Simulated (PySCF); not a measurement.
PySCF input (PW6B95/def2-TZVPD):

```python
from pyscf import gto, scf, dft

mol = gto.M(
    atom='''
    C     0.00340085    0.10411341    0.84463058
    C    -0.00316901    0.02839917   -0.68472531
    H    -0.87168362   -0.45775013    1.22954120
    H     0.88597729   -0.45133029    1.22167274
    H    -0.00176189   -0.97997600   -1.19312952
    H    -0.88238004    0.54379300   -1.10483906
    H     0.86845721    0.55018792   -1.11267697
    ''',
    basis='def2-tzvpd',
    charge=-1,
    spin=0,
    verbose=4,
)

mf = dft.RKS(mol, xc='pw6b95').density_fit(auxbasis='def2-universal-jkfit')
mf.grids.level = 3
mf.conv_tol = 1e-9
mf.max_cycle = 100
mf.max_memory = 1500
mf.kernel()
if not mf.converged:
    mf = mf.newton()
    mf.kernel(mf.make_rdm1())
mf.analyze()
```

Output:

```
PySCF version 2.14.0

[INPUT] verbose = 4
[INPUT] num. atoms = 7
[INPUT] num. electrons = 18
[INPUT] charge = -1
[INPUT] spin (= nelec alpha-beta = 2S) = 0
[INPUT] symmetry False subgroup None
[INPUT] Mole.unit = angstrom
[INPUT] Symbol           X                Y                Z      unit          X                Y                Z       unit  Magmom
[INPUT]  1 C      0.003400850000   0.104113410000   0.844630580000 AA    0.006426675091   0.196745830795   1.596120472633 Bohr   0.0
[INPUT]  2 C     -0.003169010000   0.028399170000  -0.684725310000 AA   -0.005988560986   0.053666653465  -1.293943306458 Bohr   0.0
[INPUT]  3 H     -0.871683620000  -0.457750130000   1.229541200000 AA   -1.647243309069  -0.865022379184   2.323496126869 Bohr   0.0
[INPUT]  4 H      0.885977290000  -0.451330290000   1.221672740000 AA    1.674254430684  -0.852890639821   2.308626892447 Bohr   0.0
[INPUT]  5 H     -0.001761890000  -0.979976000000  -1.193129520000 AA   -0.003329489562  -1.851886248647  -2.254688023934 Bohr   0.0
[INPUT]  6 H     -0.882380040000   0.543793000000  -1.104839060000 AA   -1.667456613383   1.027619838456  -2.087843235122 Bohr   0.0
[INPUT]  7 H      0.868457210000   0.550187920000  -1.112676970000 AA    1.641146277804   1.039704485844  -2.102654738411 Bohr   0.0

nuclear repulsion = 36.3299692543778
number of shells = 51
number of NR pGTOs = 159
number of NR cGTOs = 119
basis = def2-tzvpd
ecp = {}

******** <class 'pyscf.df.df_jk.DFRKS'> ********
method = DFRKS
initial guess = minao
damping factor = 0
level_shift factor = 0
DIIS = <class 'pyscf.scf.diis.CDIIS'>
diis_start_cycle = 1
diis_space = 8
diis_damp = 0
SCF conv_tol = 1e-09
SCF conv_tol_grad = None
SCF max_cycles = 100
direct_scf = False
XC library pyscf.dft.libxc version 7.1.2
    S. Lehtola, C. Steigemann, M. J. T. Oliveira, and M. A. L. Marques,  SoftwareX 7, 1–5 (2018)
XC functionals = pw6b95
    Y. Zhao and D. G. Truhlar,  J. Phys. Chem. A 109, 5656 (2005)
radial grids:
    Treutler-Ahlrichs [JCP 102, 346 (1995); DOI:10.1063/1.469408] (M4) radial grids

becke partition: Becke, JCP 88, 2547 (1988); DOI:10.1063/1.454033
pruning grids: <function nwchem_prune>
grids dens level: 3
symmetrized grids: False
atomic radii adjust function: <function treutler_atomic_radii_adjust>
small_rho_cutoff = 0
Set gradient conv threshold to 3.16228e-05
Initial guess from minao.
tot grids = 77280
******** <class 'pyscf.df.df.DF'> ********
auxbasis = def2-universal-jkfit
init E= -79.120401749127
  HOMO = -0.21729807422032  LUMO = -0.00632168192047189  gap/eV = 5.74096
cycle= 1 E= -79.1401805794393  delta_E= -0.0198  |g|= 0.613  |ddm|= 2.02
  HOMO = 0.179859819555759  LUMO = 0.212503320934628  gap/eV = 0.88827
cycle= 2 E= -78.2200013289365  delta_E= 0.92  |g|= 1.39  |ddm|=  260
  HOMO = 0.0260985352820917  LUMO = 0.157214594273853  gap/eV = 3.56785
cycle= 3 E= -79.2450251246539  delta_E= -1.03  |g|= 0.248  |ddm|=  260
  HOMO = 0.0573039490620175  LUMO = 0.158658752922065  gap/eV = 2.75800
cycle= 4 E= -79.2624273522582  delta_E= -0.0174  |g|= 0.117  |ddm|=  3.2
  HOMO = 0.0670005063272896  LUMO = 0.164532148734025  gap/eV = 2.65397
cycle= 5 E= -79.2666535413283  delta_E= -0.00423  |g|= 0.0295  |ddm|= 1.94
  HOMO = 0.0680294000351154  LUMO = 0.167103263257893  gap/eV = 2.69594
cycle= 6 E= -79.2668759191232  delta_E= -0.000222  |g|= 0.00265  |ddm|= 0.675
  HOMO = 0.0675920771033844  LUMO = 0.167034398895268  gap/eV = 2.70596
cycle= 7 E= -79.2668782394742  delta_E= -2.32e-06  |g|= 0.000398  |ddm|= 0.0444
  HOMO = 0.0675578663282472  LUMO = 0.167037575592101  gap/eV = 2.70698
cycle= 8 E= -79.2668783008726  delta_E= -6.14e-08  |g|= 0.000174  |ddm|= 0.0149
  HOMO = 0.067536339417952  LUMO = 0.167030345191129  gap/eV = 2.70737
cycle= 9 E= -79.2668783104411  delta_E= -9.57e-09  |g|= 6.17e-05  |ddm|= 0.00387
  HOMO = 0.0675232490524564  LUMO = 0.167027375173905  gap/eV = 2.70765
cycle= 10 E= -79.2668783120085  delta_E= -1.57e-09  |g|= 9.87e-06  |ddm|= 0.00249
  HOMO = 0.067520809472132  LUMO = 0.167026891184978  gap/eV = 2.70770
cycle= 11 E= -79.2668783120931  delta_E= -8.46e-11  |g|= 1.58e-06  |ddm|= 0.000905
  HOMO = 0.0675206664914185  LUMO = 0.167026769921225  gap/eV = 2.70770
Extra cycle  E= -79.2668783121014  delta_E= -8.21e-12  |g|= 8.46e-07  |ddm|= 0.000335
converged SCF energy = -79.2668783121014
**** SCF Summaries ****
Total Energy =                         -79.266878312101355
Nuclear Repulsion Energy =              36.329969254377758
One-electron Energy =                 -181.159994929607109
Two-electron Energy =                   65.563147363127996
Two-electron Coulomb Energy =           78.532298990203145
DFT Exchange-Correlation Energy =      -12.969151627075151
HOMO-LUMO gap [eV] =                     2.707698991774519
**** MO energy ****
MO #1   energy= -10.0718929367163  occ= 2
MO #2   energy= -9.99963344713117  occ= 2
MO #3   energy= -0.522232187481936 occ= 2
MO #4   energy= -0.366117762739282 occ= 2
MO #5   energy= -0.213651269333228 occ= 2
MO #6   energy= -0.194947358080759 occ= 2
MO #7   energy= -0.127429800494557 occ= 2
MO #8   energy= -0.104867361844924 occ= 2
MO #9   energy= 0.0675206664914185 occ= 2
MO #10  energy= 0.167026769921225  occ= 0
MO #11  energy= 0.197527631554497  occ= 0
MO #12  energy= 0.235711060375323  occ= 0
MO #13  energy= 0.235772774764273  occ= 0
MO #14  energy= 0.264524893293587  occ= 0
MO #15  energy= 0.286241604139773  occ= 0
MO #16  energy= 0.295667795298296  occ= 0
MO #17  energy= 0.310191822898425  occ= 0
MO #18  energy= 0.319676979349318  occ= 0
MO #19  energy= 0.346046902966298  occ= 0
MO #20  energy= 0.354974361611962  occ= 0
MO #21  energy= 0.368799478526862  occ= 0
MO #22  energy= 0.389279158167668  occ= 0
MO #23  energy= 0.401789900434386  occ= 0
MO #24  energy= 0.4023924985397    occ= 0
MO #25  energy= 0.423976834575586  occ= 0
MO #26  energy= 0.452731771583879  occ= 0
MO #27  energy= 0.455906011813586  occ= 0
MO #28  energy= 0.461227284549575  occ= 0
MO #29  energy= 0.463855595209871  occ= 0
MO #30  energy= 0.492128689350864  occ= 0
MO #31  energy= 0.501293060402903  occ= 0
MO #32  energy= 0.510563674245295  occ= 0
MO #33  energy= 0.520382992092731  occ= 0
MO #34  energy= 0.539161094474531  occ= 0
MO #35  energy= 0.542072099122881  occ= 0
MO #36  energy= 0.559595853692789  occ= 0
MO #37  energy= 0.561699551989565  occ= 0
MO #38  energy= 0.593423450689175  occ= 0
MO #39  energy= 0.594377079732468  occ= 0
MO #40  energy= 0.597697396927424  occ= 0
MO #41  energy= 0.613708285021784  occ= 0
MO #42  energy= 0.631387468400013  occ= 0
MO #43  energy= 0.673795686233678  occ= 0
MO #44  energy= 0.705670957531918  occ= 0
MO #45  energy= 0.762531915708883  occ= 0
MO #46  energy= 0.765425481053917  occ= 0
MO #47  energy= 0.802243814286207  occ= 0
MO #48  energy= 0.839588667880956  occ= 0
MO #49  energy= 0.847720597366679  occ= 0
MO #50  energy= 0.873748440344306  occ= 0
MO #51  energy= 0.89321419962521   occ= 0
MO #52  energy= 0.899708529274885  occ= 0
MO #53  energy= 0.913232680817629  occ= 0
MO #54  energy= 0.943980139698819  occ= 0
MO #55  energy= 0.971551202447387  occ= 0
MO #56  energy= 1.11266687663402   occ= 0
MO #57  energy= 1.12760381632978   occ= 0
MO #58  energy= 1.16537667017046   occ= 0
MO #59  energy= 1.20216146359999   occ= 0
MO #60  energy= 1.3329284243812    occ= 0
MO #61  energy= 1.37680516592864   occ= 0
MO #62  energy= 1.39647448144715   occ= 0
MO #63  energy= 1.41562240972801   occ= 0
MO #64  energy= 1.43700626046993   occ= 0
MO #65  energy= 1.5516957463226    occ= 0
MO #66  energy= 1.84511728369187   occ= 0
MO #67  energy= 1.92092056958196   occ= 0
MO #68  energy= 1.94886678095445   occ= 0
MO #69  energy= 1.96044988230355   occ= 0
MO #70  energy= 2.00074073174297   occ= 0
MO #71  energy= 2.00478980897739   occ= 0
MO #72  energy= 2.01337661554195   occ= 0
MO #73  energy= 2.03833283097961   occ= 0
MO #74  energy= 2.08978242671648   occ= 0
MO #75  energy= 2.14971959889149   occ= 0
MO #76  energy= 2.19221586314953   occ= 0
MO #77  energy= 2.22035012585938   occ= 0
MO #78  energy= 2.29026624910898   occ= 0
MO #79  energy= 2.35952059141545   occ= 0
MO #80  energy= 2.43011915089895   occ= 0
MO #81  energy= 2.51804564710506   occ= 0
MO #82  energy= 2.63581359406163   occ= 0
MO #83  energy= 2.65878338359176   occ= 0
MO #84  energy= 2.6858326107502    occ= 0
MO #85  energy= 2.74142481564479   occ= 0
MO #86  energy= 2.75282831211708   occ= 0
MO #87  energy= 2.82924282403311   occ= 0
MO #88  energy= 2.83460932143706   occ= 0
MO #89  energy= 2.87052923709199   occ= 0
MO #90  energy= 2.95701358320823   occ= 0
MO #91  energy= 2.95936537244852   occ= 0
MO #92  energy= 3.07162039589538   occ= 0
MO #93  energy= 3.0835751188673    occ= 0
MO #94  energy= 3.1135791025531    occ= 0
MO #95  energy= 3.25196133785746   occ= 0
MO #96  energy= 3.32277784181926   occ= 0
MO #97  energy= 3.39340338401673   occ= 0
MO #98  energy= 3.40129685934488   occ= 0
MO #99  energy= 3.43237908394494   occ= 0
MO #100 energy= 3.46696407048296   occ= 0
MO #101 energy= 3.53907779365841   occ= 0
MO #102 energy= 3.54345873047669   occ= 0
MO #103 energy= 3.57186189101256   occ= 0
MO #104 energy= 3.69218660481464   occ= 0
MO #105 energy= 3.78454771555833   occ= 0
MO #106 energy= 3.82171673642694   occ= 0
MO #107 energy= 3.88558947399701   occ= 0
MO #108 energy= 4.01415356819411   occ= 0
MO #109 energy= 4.17056774255482   occ= 0
MO #110 energy= 4.21210130771678   occ= 0
MO #111 energy= 4.27435052414764   occ= 0
MO #112 energy= 4.4294122499507    occ= 0
MO #113 energy= 4.54126624668839   occ= 0
MO #114 energy= 4.57109646918187   occ= 0
MO #115 energy= 4.70881245231294   occ= 0
MO #116 energy= 4.81551678186798   occ= 0
MO #117 energy= 5.03513813714559   occ= 0
MO #118 energy= 22.5219897070244   occ= 0
MO #119 energy= 22.6440460311426   occ= 0
 ** Mulliken pop on meta-lowdin orthogonal AOs  **
 ** Mulliken pop  **
pop of  0 C 1s            1.99993
pop of  0 C 2s            1.18748
pop of  0 C 3s            0.00901
pop of  0 C 4s            0.00371
pop of  0 C 5s            0.00375
pop of  0 C 6s            0.00230
pop of  0 C 2px           1.01860
pop of  0 C 2py           1.52323
pop of  0 C 2pz           0.97117
pop of  0 C 3px           0.00135
pop of  0 C 3py           0.02836
pop of  0 C 3pz           0.00488
pop of  0 C 4px           0.00092
pop of  0 C 4py           0.00623
pop of  0 C 4pz           0.00186
pop of  0 C 3dxy          0.00207
pop of  0 C 3dyz          0.00087
pop of  0 C 3dz^2         0.00165
pop of  0 C 3dxz          0.00000
pop of  0 C 3dx2-y2       0.00088
pop of  0 C 4dxy          0.00003
pop of  0 C 4dyz          0.00214
pop of  0 C 4dz^2         0.00009
pop of  0 C 4dxz          0.00023
pop of  0 C 4dx2-y2       0.00017
pop of  0 C 5dxy          0.00006
pop of  0 C 5dyz          0.00578
pop of  0 C 5dz^2         0.00005
pop of  0 C 5dxz          0.00024
pop of  0 C 5dx2-y2       0.00082
pop of  0 C 4f-3          0.00045
pop of  0 C 4f-2          0.00003
pop of  0 C 4f-1          0.00010
pop of  0 C 4f+0          0.00051
pop of  0 C 4f+1          0.00004
pop of  0 C 4f+2          0.00017
pop of  0 C 4f+3          0.00003
pop of  1 C 1s            1.99993
pop of  1 C 2s            1.04278
pop of  1 C 3s            0.00324
pop of  1 C 4s            0.00281
pop of  1 C 5s            0.00298
pop of  1 C 6s            0.00196
pop of  1 C 2px           1.08217
pop of  1 C 2py           1.07092
pop of  1 C 2pz           1.08731
pop of  1 C 3px           0.00106
pop of  1 C 3py           0.00309
pop of  1 C 3pz           0.00119
pop of  1 C 4px           0.00035
pop of  1 C 4py           0.00050
pop of  1 C 4pz           0.00044
pop of  1 C 3dxy          0.00038
pop of  1 C 3dyz          0.00536
pop of  1 C 3dz^2         0.00051
pop of  1 C 3dxz          0.00142
pop of  1 C 3dx2-y2       0.00034
pop of  1 C 4dxy          0.00030
pop of  1 C 4dyz          0.00453
pop of  1 C 4dz^2         0.00039
pop of  1 C 4dxz          0.00000
pop of  1 C 4dx2-y2       0.00014
pop of  1 C 5dxy          0.00013
pop of  1 C 5dyz          0.01609
pop of  1 C 5dz^2         0.00051
pop of  1 C 5dxz          0.00028
pop of  1 C 5dx2-y2       0.00083
pop of  1 C 4f-3          0.00077
pop of  1 C 4f-2          0.00008
pop of  1 C 4f-1          0.00015
pop of  1 C 4f+0          0.00106
pop of  1 C 4f+1          0.00003
pop of  1 C 4f+2          0.00007
pop of  1 C 4f+3          0.00000
pop of  2 H 1s            0.96784
pop of  2 H 2s            0.00284
pop of  2 H 3s            0.00141
pop of  2 H 2px           0.00017
pop of  2 H 2py           0.01311
pop of  2 H 2pz           0.00089
pop of  2 H 3px           0.00076
pop of  2 H 3py           0.01629
pop of  2 H 3pz           0.00117
pop of  3 H 1s            0.96784
pop of  3 H 2s            0.00284
pop of  3 H 3s            0.00141
pop of  3 H 2px           0.00017
pop of  3 H 2py           0.01311
pop of  3 H 2pz           0.00089
pop of  3 H 3px           0.00078
pop of  3 H 3py           0.01627
pop of  3 H 3pz           0.00118
pop of  4 H 1s            0.98735
pop of  4 H 2s            0.00260
pop of  4 H 3s            0.00217
pop of  4 H 2px           0.00009
pop of  4 H 2py           0.00029
pop of  4 H 2pz           0.00300
pop of  4 H 3px           0.00012
pop of  4 H 3py           0.00091
pop of  4 H 3pz           0.00363
pop of  5 H 1s            0.92949
pop of  5 H 2s            0.00373
pop of  5 H 3s            0.00189
pop of  5 H 2px           0.00025
pop of  5 H 2py           0.00036
pop of  5 H 2pz           0.00076
pop of  5 H 3px           0.00046
pop of  5 H 3py           0.00067
pop of  5 H 3pz           0.00117
pop of  6 H 1s            0.92949
pop of  6 H 2s            0.00373
pop of  6 H 3s            0.00189
pop of  6 H 2px           0.00025
pop of  6 H 2py           0.00036
pop of  6 H 2pz           0.00076
pop of  6 H 3px           0.00045
pop of  6 H 3py           0.00067
pop of  6 H 3pz           0.00118
 ** Mulliken atomic charges  **
charge of    0C =     -0.77919
charge of    1C =     -0.33414
charge of    2H =     -0.00448
charge of    3H =     -0.00448
charge of    4H =     -0.00016
charge of    5H =      0.06123
charge of    6H =      0.06123

WARN: System has nonzero charge -1; the dipole moment is origin-dependent.
Location of origin: [0. 0. 0.]

Dipole moment(X, Y, Z, Debye): -0.00887, -1.56974, -3.26357
```
